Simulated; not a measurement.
System: zinc-blende AgI (metastable phase). Method: r²SCAN+SOC (plane waves, PAW).

Settings: plane-wave cutoff 560 eV, 10×10×10 k mesh, Fermi–Dirac smearing 0.01 eV, PAW data made under PBE.

The volume scan:

| V (Å³/atom) | E − E_lowest (meV/atom) | P (GPa) |
|---|---|---|
| 33.424 | 13.18 | 2.114 |
| 34.135 | 5.60 | 1.318 |
| 34.846 | 1.34 | 0.617 |
| 35.557 | 0.00 | -0.002 |
| 36.268 | 1.24 | -0.547 |
| 36.979 | 4.76 | -1.027 |
| 37.691 | 10.28 | -1.451 |

Question: What bulk modulus B0 and pressure derivative B′ does a third-order Birch–Murnaghan fit give?

Answer: V0 = 35.555 Å³/atom, B0 = 29.0 GPa, B′ = 5.3 (fit to the energies at full precision).

Measured, for comparison: equilibrium volume per atom 34.31 Å³/atom (temperature not stated, not corrected to a static lattice; as tabulated in Jana et al. (2018), arXiv:1803.03840). Computed less measured: equilibrium volume per atom +3.6 %.

Static lattice: no zero-point or thermal effects.

The program is an electronic-structure code.
